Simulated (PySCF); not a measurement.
# singlet CCl2F+: levels of theory compared

We compute a comparison of 6 runs (B3LYP/STO-3G, PBE/STO-3G, PBE0/STO-3G, MP2/STO-3G, QCISD(T)/STO-3G, CISD/STO-3G) of singlet CCl2F+. 

Program for the calculation: PySCF 2.14.0.

2 further runs of the same task are left out: 2 set aside as unsound or not needed.

## Step 1: The molecule

CCl2F+ has 4 atoms, charge +1, and is taken as a singlet. SMILES of the parent species: `F[C](Cl)Cl`. The coordinates come from a PBE0-D4/def2-TZVP relaxation. That shape belongs to the parent species and isn't relaxed for this state.

Bond lengths: F1–C2 1.320 Å, C2–Cl3 1.708 Å, C2–Cl4 1.708 Å. Angles: F1–C2–Cl3 113.5°, F1–C2–Cl4 113.5°, Cl3–C2–Cl4 117.7°.

## Step 2: A single-point energy at B3LYP/STO-3G (run 1)

Input file job.py:

```python
from pyscf import gto, dft

mol = gto.M(
    atom='''
F        1.205900      -0.078500       0.647400
C       -0.037200       0.107600       0.242900
Cl      -0.933800      -1.339900       0.108000
Cl      -0.179400       1.250500      -1.018500
''',
    basis='sto-3g',
    verbose=4,
    spin=0,
    max_memory=1860,
    charge=1,
)

calc0 = dft.RKS(mol)
calc0.xc = 'b3lyp'
calc0.conv_tol = 1e-10
calc0.grids.level = 5
calc0.kernel()
if not calc0.converged:
    calc0 = calc0.newton().run(calc0.mo_coeff, calc0.mo_occ)

etot = calc0.e_tot
print(f'total energy: {etot:.8f} hartree')
```

Command:

```
$ OMP_NUM_THREADS=1 python job.py
```

Log:

```text
PySCF version 2.14.0

[INPUT] num. atoms = 4
[INPUT] num. electrons = 48
[INPUT] charge = 1
[INPUT] spin (= nelec alpha-beta = 2S) = 0
[INPUT] symmetry False subgroup None
[INPUT] Mole.unit = angstrom
[INPUT] Symbol           X                Y                Z      unit          X                Y                Z       unit  Magmom
[INPUT]  1 F      1.205900000000  -0.078500000000   0.647400000000 AA    2.278820733613  -0.148343500778   1.223408693043 Bohr   0.0
[INPUT]  2 C     -0.037200000000   0.107600000000   0.242900000000 AA   -0.070297811834   0.203334531003   0.459014475657 Bohr   0.0
[INPUT]  3 Cl    -0.933800000000  -1.339900000000   0.108000000000 AA   -1.764626255119  -2.532044034305   0.204090421453 Bohr   0.0
[INPUT]  4 Cl    -0.179400000000   1.250500000000  -1.018500000000 AA   -0.339016866747   2.363102518769  -1.924686057870 Bohr   0.0

nuclear repulsion = 200.857217679137
number of shells = 16
number of NR pGTOs = 84
number of NR cGTOs = 28
basis = sto-3g
ecp = {}

******** <class 'pyscf.dft.rks.RKS'> ********
method = RKS
initial guess = minao
damping factor = 0
level_shift factor = 0
DIIS = <class 'pyscf.scf.diis.CDIIS'>
diis_start_cycle = 1
diis_space = 8
diis_damp = 0
SCF conv_tol = 1e-10
SCF conv_tol_grad = None
SCF max_cycles = 50
direct_scf = True
direct_scf_tol = 1e-13
XC library pyscf.dft.libxc version 7.0.0
    S. Lehtola, C. Steigemann, M. J.T. Oliveira, and M. A.L. Marques.,  SoftwareX 7, 1–5 (2018)
XC functionals = b3lyp
    P. J. Stephens, F. J. Devlin, C. F. Chabalowski, and M. J. Frisch.,  J. Phys. Chem. 98, 11623 (1994)
radial grids:
    Treutler-Ahlrichs [JCP 102, 346 (1995); DOI:10.1063/1.469408] (M4) radial grids

becke partition: Becke, JCP 88, 2547 (1988); DOI:10.1063/1.454033
pruning grids: <function nwchem_prune>
grids dens level: 5
symmetrized grids: False
atomic radii adjust function: <function treutler_atomic_radii_adjust>
small_rho_cutoff = 0
Set gradient conv threshold to 1e-05
Initial guess from minao.
tot grids = 172952
init E= -1046.28279881163
  HOMO = -0.40195723919862  LUMO = -0.146107911502851  gap/eV = 6.96201
cycle= 1 E= -1045.73106322967  delta_E= 0.552  |g|= 0.89  |ddm|= 2.92
  HOMO = -0.553787805863309  LUMO = -0.504553684945159  gap/eV = 1.33973
cycle= 2 E= -1045.06764417667  delta_E= 0.663  |g|= 1.65  |ddm|= 3.46
  HOMO = -0.575913542715222  LUMO = -0.400105815615767  gap/eV = 4.78397
cycle= 3 E= -1046.02144979431  delta_E= -0.954  |g|= 0.0856  |ddm|= 2.35
  HOMO = -0.569347724347295  LUMO = -0.409618654588108  gap/eV = 4.34645
cycle= 4 E= -1046.02072866452  delta_E= 0.000721  |g|= 0.0924  |ddm|= 0.309
  HOMO = -0.576146767189596  LUMO = -0.404501019128592  gap/eV = 4.67072
cycle= 5 E= -1046.0244176972  delta_E= -0.00369  |g|= 0.00512  |ddm|= 0.168
  HOMO = -0.576191159131887  LUMO = -0.40427960741652  gap/eV = 4.67795
cycle= 6 E= -1046.02442513873  delta_E= -7.44e-06  |g|= 0.00102  |ddm|= 0.00481
  HOMO = -0.57615848712933  LUMO = -0.404238429738288  gap/eV = 4.67818
cycle= 7 E= -1046.02442543799  delta_E= -2.99e-07  |g|= 0.000116  |ddm|= 0.00112
  HOMO = -0.576157895014771  LUMO = -0.404231711020051  gap/eV = 4.67835
cycle= 8 E= -1046.02442544176  delta_E= -3.78e-09  |g|= 3.42e-05  |ddm|= 0.000197
  HOMO = -0.576157818197159  LUMO = -0.404230014841172  gap/eV = 4.67839
cycle= 9 E= -1046.02442544236  delta_E= -6.01e-10  |g|= 1.87e-06  |ddm|= 8.15e-05
  HOMO = -0.576157800691341  LUMO = -0.404230187934819  gap/eV = 4.67839
cycle= 10 E= -1046.02442544236  delta_E= -3.18e-12  |g|= 4.03e-07  |ddm|= 3.86e-06
  HOMO = -0.576157748660322  LUMO = -0.404230297051741  gap/eV = 4.67838
Extra cycle  E= -1046.02442544236  delta_E= 4.55e-13  |g|= 7.09e-07  |ddm|= 1.67e-06
converged SCF energy = -1046.02442544236
total energy: -1046.02442544 hartree
```

It took 5.7 s on 1 thread of Intel Xeon Platinum 8375C at 2.90GHz (Ice Lake), shared host; peak memory 0.23 GiB.

## Step 3: The energy at PBE/STO-3G (run 2)

Input file calc.py:

```python
from pyscf import gto, dft

mol = gto.M(
    atom=[
    ('F', (1.205900, -0.078500, 0.647400)),
    ('C', (-0.037200, 0.107600, 0.242900)),
    ('Cl', (-0.933800, -1.339900, 0.108000)),
    ('Cl', (-0.179400, 1.250500, -1.018500)),
],
    max_memory=1860,
    spin=0,
    verbose=3,
    charge=1,
    basis='sto-3g',
)

mf = dft.RKS(mol, xc='pbe')
mf.conv_tol = 1e-10
mf.grids.level = 5
mf.kernel()
if not mf.converged:
    mf = mf.newton().run(mf.mo_coeff, mf.mo_occ)

etot = mf.e_tot
print(f'total energy: {etot:.8f} hartree')
```

Command:

```
$ OMP_NUM_THREADS=1 python calc.py
```

Log:

```text
converged SCF energy = -1045.52341750893
total energy: -1045.52341751 hartree
```

It took 5.4 s on 1 thread of Intel Xeon Platinum 8375C at 2.90GHz (Ice Lake), shared host; peak memory 0.23 GiB.

## Step 4: The energy at PBE0/STO-3G (run 3)

calc.py, as its differences from that of step 3:

```diff
@@ -9,10 +9,10 @@
 ],
+    basis='sto-3g',
+    verbose=3,
     max_memory=1860,
-    spin=0,
-    verbose=3,
     charge=1,
-    basis='sto-3g',
 )
 
-mf = dft.RKS(mol, xc='pbe')
+mf = dft.RKS(mol)
+mf.xc = 'pbe0'
 mf.conv_tol = 1e-10
@@ -23,3 +23,3 @@
 
-etot = mf.e_tot
-print(f'total energy: {etot:.8f} hartree')
+energy = mf.e_tot
+print('Final energy', energy)
```

Command:

```
$ OMP_NUM_THREADS=1 python calc.py
```

Log:

```text
converged SCF energy = -1045.66258836605
Final energy -1045.6625883660508
```

It took 5.4 s on 1 thread of Intel Xeon Platinum 8375C at 2.90GHz (Ice Lake), shared host; peak memory 0.23 GiB.

Runs 4 to 5 aren't shown in full; the table further down has their settings and results.

## Step 5: A single-point energy at CISD/STO-3G (run 6)

Input file input.py:

```python
from pyscf import gto, ci

mol = gto.Mole()
mol.atom = '''
F    1.205900  -0.078500   0.647400
C   -0.037200   0.107600   0.242900
Cl  -0.933800  -1.339900   0.108000
Cl  -0.179400   1.250500  -1.018500
'''
mol.charge = 1
mol.basis = 'sto-3g'
mol.max_memory = 1860
mol.verbose = 3
mol.build()

mf = mol.RHF()
mf.conv_tol = 1e-10
mf.kernel()
if not mf.converged:
    mf = mf.newton().run(mf.mo_coeff, mf.mo_occ)

cisd = ci.CISD(mf, frozen=12)
cisd.kernel()
e_final = cisd.e_tot
print('E(%s) = %.9f' % ('CISD', e_final))
```

Command:

```
$ OMP_NUM_THREADS=1 python input.py
```

Log:

```text
converged SCF energy = -1044.22840544618
E(RCISD) = -1044.371253012705  E_corr = -0.1428475665296767
E(CISD) = -1044.371253013
```

It took 0.87 s on 1 thread of Intel Xeon Platinum 8375C at 2.90GHz (Ice Lake), shared host; peak memory 0.12 GiB.

## Step 6: Overview of the runs

| run | level | integration grid | frozen core orbitals | energy (Eh) | HOMO energy (eV) | LUMO energy (eV) | HOMO–LUMO gap (eV) | wall time |
| --- | --- | --- | --- | --- | --- | --- | --- | --- |
| 1 | B3LYP/STO-3G | 5 | – | -1046.024425 | -15.68 | -11.00 | 4.68 | 5.7 s |
| 2 | PBE/STO-3G | 5 | – | -1045.523418 | -14.35 | -11.55 | 2.80 | 5.4 s |
| 3 | PBE0/STO-3G | 5 | – | -1045.662588 | -16.03 | -10.87 | 5.16 | 5.4 s |
| 4 | MP2/STO-3G | – | 12 | -1044.360409 | -19.62 | -6.93 | 12.69 | 0.83 s |
| 5 | QCISD(T)/STO-3G | – | 12 | -1044.390119 | -19.62 | -6.93 | 12.69 | 0.99 s |
| 6 | CISD/STO-3G | – | 12 | -1044.371253 | -19.62 | -6.93 | 12.69 | 0.87 s |

## Step 7: Summary of results

| quantity | value |
| --- | --- |
| run 6: total energy | -1044.37125 Eh |
| run 6: HOMO energy (Hartree–Fock orbitals) | -19.62 eV |
| run 6: LUMO energy (Hartree–Fock orbitals) | -6.93 eV |
| run 6: HOMO–LUMO gap (Hartree–Fock orbitals) | 12.69 eV |
| run 6: correlation energy (12 core orbitals frozen) | -142.8 mEh |

In words: Over runs 1, 2, 3 the HOMO–LUMO gap runs from 2.80 eV (PBE/STO-3G) to 5.16 eV (PBE0/STO-3G). Totals of different functionals can't be ranked against each other. In runs 1, 2, 3, 4, 5, 6 the basis is minimal, so the values are rough. All runs together took 19 s, the longest 5.7 s.
